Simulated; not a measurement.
**Data sheet: SnSe (DFT)**

SnSe:
```
CELL_PARAMETERS angstrom
     11.33261     0.00000     0.00000
      0.00000     4.11732     0.00000
      0.00000     0.00000     4.31292
ATOMIC_POSITIONS crystal
  Sn 0.61772 0.75000 0.40583
  Sn 0.38228 0.25000 0.59417
  Sn 0.88228 0.25000 0.90583
  Sn 0.11772 0.75000 0.09417
  Se 0.14234 0.25000 0.52416
  Se 0.85766 0.75000 0.47584
  Se 0.35766 0.75000 0.02416
  Se 0.64234 0.25000 0.97584
```

Space group Pnma (No. 62); conventional cell a = 11.333 Å, b = 4.117 Å, c = 4.313 Å, α = β = γ = 90.00°.

Method: DFT-LDA with PAW potentials. Structure relaxed to zero pressure with the same functional. Other levels are named where they apply.

### Cell and energy

- Volume per atom = 25.16 Å³
- Density = 6.52 g/cm³
- Formation energy from the elements (no fitted shifts) = -431 meV/atom

### Electronic structure

- Band gap: 0.33 eV (indirect)
- Valence-band maximum: on the Γ–Z line, 70 % of the way from Γ (k = 0.000, 0.000, 0.348 in fractions of the reciprocal vectors)
- Conduction-band minimum: off the standard path, at k = (-0.056, 0.322, 0.000) in fractions of the reciprocal vectors
- Smallest direct gap on the standard path: 0.43 eV
- Electron effective mass: 0.050, 0.13, 0.49 mₑ (principal values)
- Hole effective mass: 0.11, 0.24, 0.51 mₑ (principal values)

### Mechanics

Bulk modulus (Birch–Murnaghan fit): 39.7 GPa
Pressure derivative B′: 6.5
Elastic constants (relaxed ions, GPa): C11 = 81.9, C22 = 87.1, C33 = 51.1, C12 = 18.7, C13 = 22.4, C23 = 40.3, C44 = 48.4, C55 = 21.5, C66 = 17.9
Mechanical stability: stable (all eigenvalues of C positive)
Hill bulk and shear moduli: 41.5 and 23.9 GPa
Young's modulus: 60.2 GPa
Poisson's ratio: 0.26
Debye temperature from the elastic constants: 216 K

### Phonons

- Highest zone-centre frequency (without LO–TO term): 181 cm⁻¹
- Zone-centre stability: no imaginary mode at Γ

Measured values beside these (the calculation is for a static lattice, so differences also hold thermal and zero-point effects unless the basis says static lattice):

```tsv
quantity	measured	LDA	basis and source
gap (eV)	0.91	0.33 (no spin–orbit coupling)	compiled measured gap; kind and temperature not stated; temperature not stated; as given in Manish Kothakonda, Aaron D. Kaplan, Eric B. Isaacs et al., ACS Materials Au (2022), arXiv:2208.02841
```

Symmetry was held in the LDA relaxation. A crystal of weakly bound layers computed without a dispersion correction: the cell and the soft elastic constants depend strongly on that. The references are the lowest solids computed at this level, not always the standard phases. Spin–orbit coupling is left out wherever it is not named.

Potentials: the earlier of the program's two PAW sets. The files were generated under PBE; for other functionals the program regenerates the frozen cores, and for LDA and PBEsol the local potential too.
